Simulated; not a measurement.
Q: CuI (zinc blende, space group No. 216) is relaxed with r²SCAN in a plane-wave PAW code. What lattice parameters of the conventional cell result?

A: a = 6.023 Å.

Q: Is it a metal or does it have a gap at this level?

A: A gap of 1.67 eV, direct.

Measured, for comparison: gap (eV) 3.12 [temperature not stated; as given in arXiv:2211.14644] against 1.67; a (Å) 6.053 [temperature not stated; as given in arXiv:2305.18931] against 6.023. The calculation is for a static lattice.

Space group F-43m (zinc blende). The r²SCAN relaxation kept the symmetry of its start. No spin polarisation was allowed. Scalar-relativistic: spin–orbit coupling is off unless named, which matters more the heavier the elements.

Potentials: the later of the program's two PAW sets.
